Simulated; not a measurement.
# AlSi (doublet): PBE, r2SCAN, PBE0, B3LYP, wB97M-V, HSE06, B2PLYP over vertical spin and charge gaps, cc-pVTZ, part 2 of 3

Gaussian basis; cc-pVTZ, all electrons in the functionals, frozen cores in the correlation of double hybrids and RPA. The steps go on from the part before.

## 13. PBE0, charge 1, triplet

Input file in.yaml:

```yaml
crystal:
  periodic: [false, false, false]
  atoms:
    - {symbol: Si, position_ang: [0.000000, 0.000000, 0.000000]}
    - {symbol: Al, position_ang: [0.000000, 0.000000, 2.397686]}
basis:
  gaussian: {orbitals: cc-pVTZ}
total_charge: 1
magnetization: {spin_polarized: true, initial_magnetization: 2}
hamiltonian: {xc: {name: PBE0}}
output: {orbitals: {seedname: orbitals}}
```

Command:

```bash
dft run in.yaml --threads 1 --pin off --events-out ev --progress --plain --max-ram 2393MiB
```

Standard output (excerpt; [...] marks lines left out):

```text
Functional definition: PBE0
  name "PBE0"
  cite "Adamo & Barone, J. Chem. Phys. 110, 6158 (1999) doi:10.1063/1.478522"
  cite "Perdew, Burke & Ernzerhof, Phys. Rev. Lett. 77, 3865 (1996) doi:10.1103/PhysRevLett.77.3865"
  parent pbe
[...]
569 factors; their error is unknown
[...]
mean field -14457.87349899 eV, -531.3170511892 hartree, gradient 8.7e-6 eV, S^2 2.031427; 3 other end points of the search recorded, 0 dependent functions left out
reference -14457.87352370 eV, -531.3170520974 hartree; 14, 12 occupied and 54, 56 virtual orbitals, 569 factors
Total energy: -14457.87352370 eV, -531.3170520974 hartree
```

Run time: 3.6 s. Hardware: 1 thread of AMD EPYC 7B13, shared host.

From the report: ⟨S²⟩ of the determinant 2.031 (pure triplet: 2.00).

From charge 0, doublet: +725.9 kJ/mol.

The fields below are evaluated on a grid from the run's orbitals.

Frontier orbitals at PBE0/cc-pVTZ (alpha spin), with the share of their density that lies nearest to each atom:

| orbital | energy (eV) | lies on |
| --- | --- | --- |
| HOMO | -11.72 | Si1 77 %; Al2 23 % |
| LUMO | -9.75 | Al2 52 %; Si1 48 % |

ELF in a plane through or near 2 of the atoms.

Values, 10 rows by 14 columns:
```
0.00 0.00 0.00 0.02 0.05 0.07 0.05 0.03 0.03 0.03 0.01 0.00 0.00 0.00
0.00 0.00 0.05 0.28 0.45 0.46 0.27 0.19 0.32 0.47 0.42 0.21 0.01 0.00
0.00 0.02 0.24 0.66 0.79 0.78 0.53 0.41 0.66 0.83 0.86 0.75 0.21 0.00
0.00 0.08 0.57 0.85 0.85 0.78 0.71 0.64 0.60 0.38 0.83 0.94 0.78 0.05
0.00 0.17 0.67 0.66 0.19 0.49 0.35 0.60 0.18 0.71 0.13 0.84 0.91 0.23
0.00 0.19 0.68 0.44 0.59 0.81 0.24 0.53 0.49 0.61 0.16 0.75 0.92 0.28
0.00 0.13 0.64 0.82 0.37 0.23 0.62 0.65 0.18 0.14 0.42 0.92 0.88 0.14
0.00 0.04 0.42 0.80 0.88 0.85 0.66 0.55 0.76 0.82 0.92 0.91 0.53 0.01
0.00 0.01 0.16 0.55 0.71 0.70 0.45 0.33 0.57 0.75 0.77 0.59 0.10 0.00
0.00 0.00 0.01 0.08 0.18 0.21 0.13 0.09 0.12 0.15 0.09 0.03 0.00 0.00
```
The map spans 7.6 Å across and 5.2 Å up, centred on the molecule. Atoms in the plane (x, y in Å): Si1 (-1.2, 0.0), Al2 (1.2, 0.0).

log10 of the density (e/Å³) in the same plane.

Ten even steps from ' ' (-4.0) to '@' (1.8):
```
        ....::::::::::::::::::::::::::........          
      ....::::::::--------------::::::::::::......      
    ....::::------------------------------::::::....    
  ....::::----==========================------::::....  
  ..::::----==============================------::....  
....::----====++++++++++++++++++++++++========----::....
....::--====++++++****++++++++++++++++++++======--::::..
..::----==++++++**********++++++++****++++++====----::..
..::--====++++**##%%%%******++**##%%%%##**++++==----::..
..::--====++****%%@@@@##********##@@@@%%**++++====--::..
..::--====++****%%@@@@##********##@@@@%%**++++====--::..
..::--====++++**##%%%%******++**##%%%%##**++++==----::..
..::----==++++++**********++++++********++++====----::..
....::--====++++++****++++++++++++++++++++======--::::..
....::----====++++++++++++++++++++++++========----::....
  ..::::----==============================------::....  
  ....::::----==========================------::::....  
    ....::::------------------------------::::::....    
      ....::::::::------------::::::::::::::......      
        ......::::::::::::::::::::::::........          
```
The map spans 7.6 Å across and 5.2 Å up, centred on the molecule. Atoms in the plane (x, y in Å): Si1 (-1.2, 0.0), Al2 (1.2, 0.0).

On the surface of density 0.002 e/bohr³ the electrostatic potential runs from 4.99 V near Si1 to 7.68 V near Al2.

The spin density lies nearest to Si1 75 %; Al2 25 %.

## 14. B3LYP, charge 0, doublet

Input file in.yaml:

```yaml
crystal:
  periodic: [false, false, false]
  atoms:
    - {symbol: Si, position_ang: [0.000000, 0.000000, 0.000000]}
    - {symbol: Al, position_ang: [0.000000, 0.000000, 2.397686]}
basis:
  gaussian: {orbitals: cc-pVTZ}
magnetization: {spin_polarized: true, initial_magnetization: 1}
hamiltonian: {xc: {name: B3LYP}}
```

The command is unchanged.

Standard output (excerpt; [...] marks lines left out):

```text
Functional definition: B3LYP
  name "B3LYP"
  cite "Stephens, Devlin, Chabalowski & Frisch, J. Phys. Chem. 98, 11623 (1994) doi:10.1021/j100096a001"
  cite "Becke, Phys. Rev. A 38, 3098 (1988) doi:10.1103/PhysRevA.38.3098"
  cite "Lee, Yang & Parr, Phys. Rev. B 37, 785 (1988) doi:10.1103/PhysRevB.37.785"
  cite "Vosko, Wilk & Nusair, Can. J. Phys. 58, 1200 (1980) doi:10.1139/p80-159"
[...]
569 factors; their error is unknown
[...]
mean field -14472.78709649 eV, -531.8651157884 hartree, gradient 1.5e-6 eV, S^2 1.772779; 7 other end points of the search recorded, 0 dependent functions left out
reference -14472.78727334 eV, -531.8651222876 hartree; 14, 13 occupied and 54, 55 virtual orbitals, 569 factors
Total energy: -14472.78727334 eV, -531.8651222876 hartree
```

Wall time 11 s (1 thread of AMD EPYC 7B13, shared host).

From the report: ⟨S²⟩ of the determinant 1.773 (pure doublet: 0.75). The determinant of B3LYP (⟨S²⟩ 1.77) is far from a pure spin state, so its energy mixes those of several spin states; that is harmless only where they are near-degenerate.

## 15. B3LYP, charge 0, quartet

in.yaml: that of step 14 with these lines changed.

```diff
@@ -7,3 +7,3 @@
   gaussian: {orbitals: cc-pVTZ}
-magnetization: {spin_polarized: true, initial_magnetization: 1}
+magnetization: {spin_polarized: true, initial_magnetization: 3}
 hamiltonian: {xc: {name: B3LYP}}
```

Same command.

Standard output (excerpt; [...] marks lines left out):

```text
Functional definition: B3LYP
  name "B3LYP"
  cite "Stephens, Devlin, Chabalowski & Frisch, J. Phys. Chem. 98, 11623 (1994) doi:10.1021/j100096a001"
  cite "Becke, Phys. Rev. A 38, 3098 (1988) doi:10.1103/PhysRevA.38.3098"
  cite "Lee, Yang & Parr, Phys. Rev. B 37, 785 (1988) doi:10.1103/PhysRevB.37.785"
  cite "Vosko, Wilk & Nusair, Can. J. Phys. 58, 1200 (1980) doi:10.1139/p80-159"
[...]
569 factors; their error is unknown
[...]
mean field -14473.01495396 eV, -531.8734893961 hartree, gradient 5.7e-6 eV, S^2 3.752672; 0 other end points of the search recorded, 0 dependent functions left out
reference -14473.01513282 eV, -531.8734959691 hartree; 15, 12 occupied and 53, 56 virtual orbitals, 569 factors
Total energy: -14473.01513282 eV, -531.8734959691 hartree
```

Wall time 1.4 s (1 thread of AMD EPYC 7B13, shared host).

From the report: ⟨S²⟩ of the determinant 3.753 (pure quartet: 3.75).

From charge 0, doublet: -22.0 kJ/mol.

## 16. B3LYP, charge 1, singlet

in.yaml: that of step 15 with these lines changed.

```diff
@@ -7,3 +7,4 @@
   gaussian: {orbitals: cc-pVTZ}
-magnetization: {spin_polarized: true, initial_magnetization: 3}
+total_charge: 1
+magnetization: {spin_polarized: true, initial_magnetization: 0}
 hamiltonian: {xc: {name: B3LYP}}
```

Same command.

Standard output (excerpt; [...] marks lines left out):

```text
Functional definition: B3LYP
  name "B3LYP"
  cite "Stephens, Devlin, Chabalowski & Frisch, J. Phys. Chem. 98, 11623 (1994) doi:10.1021/j100096a001"
  cite "Becke, Phys. Rev. A 38, 3098 (1988) doi:10.1103/PhysRevA.38.3098"
  cite "Lee, Yang & Parr, Phys. Rev. B 37, 785 (1988) doi:10.1103/PhysRevB.37.785"
  cite "Vosko, Wilk & Nusair, Can. J. Phys. 58, 1200 (1980) doi:10.1139/p80-159"
[...]
569 factors; their error is unknown
[...]
mean field -14465.21397895 eV, -531.5868088522 hartree, gradient 7.5e-6 eV, S^2 1.028215; 17 other end points of the search recorded, 0 dependent functions left out
reference -14465.21415706 eV, -531.5868153978 hartree; 13, 13 occupied and 55, 55 virtual orbitals, 569 factors
Total energy: -14465.21415706 eV, -531.5868153978 hartree
```

Run time: 17 s. Hardware: 1 thread of AMD EPYC 7B13, shared host.

From the report: ⟨S²⟩ of the determinant 1.028 (pure singlet: 0.00). The determinant of B3LYP (⟨S²⟩ 1.03) is far from a pure spin state, so its energy mixes those of several spin states; that is harmless only where they are near-degenerate.

From charge 0, doublet: +730.7 kJ/mol.

## 17. B3LYP, charge 1, triplet

in.yaml: that of step 16 with these lines changed.

```diff
@@ -8,3 +8,3 @@
 total_charge: 1
-magnetization: {spin_polarized: true, initial_magnetization: 0}
+magnetization: {spin_polarized: true, initial_magnetization: 2}
 hamiltonian: {xc: {name: B3LYP}}
```

Same command.

Standard output (excerpt; [...] marks lines left out):

```text
Functional definition: B3LYP
  name "B3LYP"
  cite "Stephens, Devlin, Chabalowski & Frisch, J. Phys. Chem. 98, 11623 (1994) doi:10.1021/j100096a001"
  cite "Becke, Phys. Rev. A 38, 3098 (1988) doi:10.1103/PhysRevA.38.3098"
  cite "Lee, Yang & Parr, Phys. Rev. B 37, 785 (1988) doi:10.1103/PhysRevB.37.785"
  cite "Vosko, Wilk & Nusair, Can. J. Phys. 58, 1200 (1980) doi:10.1139/p80-159"
[...]
569 factors; their error is unknown
[...]
mean field -14465.35243804 eV, -531.5918971301 hartree, gradient 4.3e-6 eV, S^2 2.008650; 8 other end points of the search recorded, 0 dependent functions left out
reference -14465.35261750 eV, -531.5919037251 hartree; 14, 12 occupied and 54, 56 virtual orbitals, 569 factors
Total energy: -14465.35261750 eV, -531.5919037251 hartree
```

Wall time 7 s (1 thread of AMD EPYC 7B13, shared host).

From the report: ⟨S²⟩ of the determinant 2.009 (pure triplet: 2.00).

From charge 0, doublet: +717.3 kJ/mol.

## 18. wB97M-V, charge 0, doublet

Input file in.yaml:

```yaml
crystal:
  periodic: [false, false, false]
  atoms:
    - {symbol: Si, position_ang: [0.000000, 0.000000, 0.000000]}
    - {symbol: Al, position_ang: [0.000000, 0.000000, 2.397686]}
basis:
  gaussian: {orbitals: cc-pVTZ}
magnetization: {spin_polarized: true, initial_magnetization: 1}
hamiltonian: {xc: {name: wB97M-V}}
output: {forces: true, orbitals: {seedname: orbitals}}
```

The command is unchanged.

Standard output:

```text
Functional definition: wB97M-V
  name "wB97M-V"
  cite "Mardirossian & Head-Gordon, J. Chem. Phys. 144, 214110 (2016) doi:10.1063/1.4952647"
  cite "Becke, J. Chem. Phys. 107, 8554 (1997) doi:10.1063/1.475007"
  cite "Vydrov & Van Voorhis, J. Chem. Phys. 133, 244103 (2010) doi:10.1063/1.3521275"
  # Of w^i u^j: cxij and so on, Table III.
  parameter omega = 0.3/bohr
  parameter cx = 0.15
  parameter cx01 = 1.007
  parameter cx10 = 0.259
  parameter css00 = 0.443
  parameter css04 = -1.437
  parameter css10 = -4.535
  parameter css20 = -3.390
  parameter css43 = 4.278
  parameter cos00 = 1.000
  parameter cos10 = 1.358
  parameter cos20 = 2.924
  parameter cos21 = -8.812
  parameter cos60 = -1.390
  parameter cos61 = 9.142
  parameter b = 6.0
  parameter c = 0.01
  gx(w, u) = 1 - cx + cx01*u + cx10*w
  gss(w, u) = css00 + css04*u^4 + css10*w + css20*w^2 + css43*w^4*u^3
  gos(w, u) = cos00 + cos10*w + (cos20 + cos21*u)*w^2 + (cos60 + cos61*u)*w^6
  exchange = spin_sum(e_x_unif_sr(omega)*gx(b97_w, b97_u_x)) + cx*exact_x_sr(omega) + exact_x_lr(omega)
  correlation = spin_sum(e_c_pw_mod_same_spin*gss(b97_w, b97_u_same))
      + integral(e_c_pw_mod_opposite_spin*gos(b97_w_opposite, b97_u_opposite)) + vv10(b, c)
557 factors; their error is unknown
115 factors; integrals over basis functions are off by at most 1.1e-4 eV
mean field evaluation 1: about -14469.1771 eV, gradient 7.6e0 eV
mean field evaluation 2: about -14469.2882 eV, gradient 8.2e0 eV
mean field evaluation 4: about -14469.9416 eV, gradient 2.3e-1 eV
mean field evaluation 8: about -14469.9663 eV, gradient 7.9e-2 eV
mean field evaluation 16: about -14469.9671 eV, gradient 2.3e-3 eV
mean field evaluation 32: about -14469.9822 eV, gradient 3.3e-1 eV
mean field evaluation 64: about -14469.9413 eV, gradient 1.4e-1 eV
mean field evaluation 96: about -14470.5408 eV, gradient 8.8e-1 eV
mean field -14470.62155907 eV, -531.7855337563 hartree, gradient 3.9e-6 eV, S^2 1.763292; 6 other end points of the search recorded, 0 dependent functions left out
the calculation of the forces begins
reference -14470.62158858 eV, -531.7855348407 hartree; 14, 13 occupied and 54, 55 virtual orbitals, 557 factors
Total energy: -14470.62158858 eV, -531.7855348407 hartree
Atom 0 at     0.000000     0.000000     0.000000 Å, force    -0.000000     0.000000    -0.102746 eV/Å
Atom 1 at     0.000000     0.000000     2.397686 Å, force     0.000000     0.000000     0.102746 eV/Å
Dipole moment:    -0.000000    -0.000000     0.319193 e Å
```

It took 34 s on 1 thread of AMD EPYC 7B13, shared host; peak memory 0.25 GiB.

From the report: ⟨S²⟩ of the determinant 1.763 (pure doublet: 0.75). The determinant of wB97M-V (⟨S²⟩ 1.76) is far from a pure spin state, so its energy mixes those of several spin states; that is harmless only where they are near-degenerate.

## 19. wB97M-V, charge 0, quartet

in.yaml: that of step 18 with these lines changed.

```diff
@@ -7,3 +7,3 @@
   gaussian: {orbitals: cc-pVTZ}
-magnetization: {spin_polarized: true, initial_magnetization: 1}
+magnetization: {spin_polarized: true, initial_magnetization: 3}
 hamiltonian: {xc: {name: wB97M-V}}
```

The command is unchanged.

Standard output:

```text
Functional definition: wB97M-V
  name "wB97M-V"
  cite "Mardirossian & Head-Gordon, J. Chem. Phys. 144, 214110 (2016) doi:10.1063/1.4952647"
  cite "Becke, J. Chem. Phys. 107, 8554 (1997) doi:10.1063/1.475007"
  cite "Vydrov & Van Voorhis, J. Chem. Phys. 133, 244103 (2010) doi:10.1063/1.3521275"
  # Of w^i u^j: cxij and so on, Table III.
  parameter omega = 0.3/bohr
  parameter cx = 0.15
  parameter cx01 = 1.007
  parameter cx10 = 0.259
  parameter css00 = 0.443
  parameter css04 = -1.437
  parameter css10 = -4.535
  parameter css20 = -3.390
  parameter css43 = 4.278
  parameter cos00 = 1.000
  parameter cos10 = 1.358
  parameter cos20 = 2.924
  parameter cos21 = -8.812
  parameter cos60 = -1.390
  parameter cos61 = 9.142
  parameter b = 6.0
  parameter c = 0.01
  gx(w, u) = 1 - cx + cx01*u + cx10*w
  gss(w, u) = css00 + css04*u^4 + css10*w + css20*w^2 + css43*w^4*u^3
  gos(w, u) = cos00 + cos10*w + (cos20 + cos21*u)*w^2 + (cos60 + cos61*u)*w^6
  exchange = spin_sum(e_x_unif_sr(omega)*gx(b97_w, b97_u_x)) + cx*exact_x_sr(omega) + exact_x_lr(omega)
  correlation = spin_sum(e_c_pw_mod_same_spin*gss(b97_w, b97_u_same))
      + integral(e_c_pw_mod_opposite_spin*gos(b97_w_opposite, b97_u_opposite)) + vv10(b, c)
557 factors; their error is unknown
115 factors; integrals over basis functions are off by at most 1.1e-4 eV
mean field evaluation 1: about -14470.5817 eV, gradient 5.7e0 eV
mean field evaluation 2: about -14470.8683 eV, gradient 3.7e0 eV
mean field evaluation 4: about -14470.9854 eV, gradient 1.9e-1 eV
mean field evaluation 8: about -14471.0091 eV, gradient 2.0e-2 eV
mean field evaluation 16: about -14471.0091 eV, gradient 1.7e-4 eV
mean field -14471.00914167 eV, -531.7997771542 hartree, gradient 4.3e-6 eV, S^2 3.753338; 0 other end points of the search recorded, 0 dependent functions left out
the calculation of the forces begins
reference -14471.00917084 eV, -531.7997782260 hartree; 15, 12 occupied and 53, 56 virtual orbitals, 557 factors
Total energy: -14471.00917084 eV, -531.7997782260 hartree
Atom 0 at     0.000000     0.000000     0.000000 Å, force    -0.000000     0.000000    -0.287059 eV/Å
Atom 1 at     0.000000     0.000000     2.397686 Å, force     0.000000    -0.000000     0.287059 eV/Å
Dipole moment:    -0.000000    -0.000000     0.284022 e Å
```

It took 6.5 s on 1 thread of AMD EPYC 7B13, shared host.

From the report: ⟨S²⟩ of the determinant 3.753 (pure quartet: 3.75).

From charge 0, doublet: -37.4 kJ/mol.

## 20. wB97M-V, charge 1, singlet

in.yaml: that of step 19 with these lines changed.

```diff
@@ -7,3 +7,4 @@
   gaussian: {orbitals: cc-pVTZ}
-magnetization: {spin_polarized: true, initial_magnetization: 3}
+total_charge: 1
+magnetization: {spin_polarized: true, initial_magnetization: 0}
 hamiltonian: {xc: {name: wB97M-V}}
```

Same command.

Standard output:

```text
Functional definition: wB97M-V
  name "wB97M-V"
  cite "Mardirossian & Head-Gordon, J. Chem. Phys. 144, 214110 (2016) doi:10.1063/1.4952647"
  cite "Becke, J. Chem. Phys. 107, 8554 (1997) doi:10.1063/1.475007"
  cite "Vydrov & Van Voorhis, J. Chem. Phys. 133, 244103 (2010) doi:10.1063/1.3521275"
  # Of w^i u^j: cxij and so on, Table III.
  parameter omega = 0.3/bohr
  parameter cx = 0.15
  parameter cx01 = 1.007
  parameter cx10 = 0.259
  parameter css00 = 0.443
  parameter css04 = -1.437
  parameter css10 = -4.535
  parameter css20 = -3.390
  parameter css43 = 4.278
  parameter cos00 = 1.000
  parameter cos10 = 1.358
  parameter cos20 = 2.924
  parameter cos21 = -8.812
  parameter cos60 = -1.390
  parameter cos61 = 9.142
  parameter b = 6.0
  parameter c = 0.01
  gx(w, u) = 1 - cx + cx01*u + cx10*w
  gss(w, u) = css00 + css04*u^4 + css10*w + css20*w^2 + css43*w^4*u^3
  gos(w, u) = cos00 + cos10*w + (cos20 + cos21*u)*w^2 + (cos60 + cos61*u)*w^6
  exchange = spin_sum(e_x_unif_sr(omega)*gx(b97_w, b97_u_x)) + cx*exact_x_sr(omega) + exact_x_lr(omega)
  correlation = spin_sum(e_c_pw_mod_same_spin*gss(b97_w, b97_u_same))
      + integral(e_c_pw_mod_opposite_spin*gos(b97_w_opposite, b97_u_opposite)) + vv10(b, c)
557 factors; their error is unknown
115 factors; integrals over basis functions are off by at most 1.1e-4 eV
mean field evaluation 1: about -14461.6932 eV, gradient 9.3e0 eV
mean field evaluation 2: about -14462.2540 eV, gradient 6.9e0 eV
mean field evaluation 4: about -14462.6533 eV, gradient 1.4e-1 eV
mean field evaluation 8: about -14462.6748 eV, gradient 8.6e-3 eV
mean field evaluation 16: about -14462.7478 eV, gradient 5.4e-1 eV
mean field evaluation 32: about -14463.2180 eV, gradient 5.8e-1 eV
mean field evaluation 64: about -14462.7054 eV, gradient 8.6e-3 eV
mean field evaluation 96: about -14463.2304 eV, gradient 1.9e-1 eV
mean field -14463.23128355 eV, -531.5139461403 hartree, gradient 3.4e-6 eV, S^2 1.011220; 9 other end points of the search recorded, 0 dependent functions left out
the calculation of the forces begins
reference -14463.23131712 eV, -531.5139473739 hartree; 13, 13 occupied and 55, 55 virtual orbitals, 557 factors
Total energy: -14463.23131712 eV, -531.5139473739 hartree
Atom 0 at     0.000000     0.000000     0.000000 Å, force    -0.000000     0.000000    -1.906485 eV/Å
Atom 1 at     0.000000     0.000000     2.397686 Å, force     0.000000    -0.000000     1.906485 eV/Å
Dipole moment:    -0.000000    -0.000000     0.266347 e Å
```

Wall time 39 s (1 thread of AMD EPYC 7B13, shared host); peak memory 0.25 GiB.

From the report: ⟨S²⟩ of the determinant 1.011 (pure singlet: 0.00). The determinant of wB97M-V (⟨S²⟩ 1.01) is far from a pure spin state, so its energy mixes those of several spin states; that is harmless only where they are near-degenerate.

From charge 0, doublet: +713.1 kJ/mol.

(Continued in part 3 of 3.)
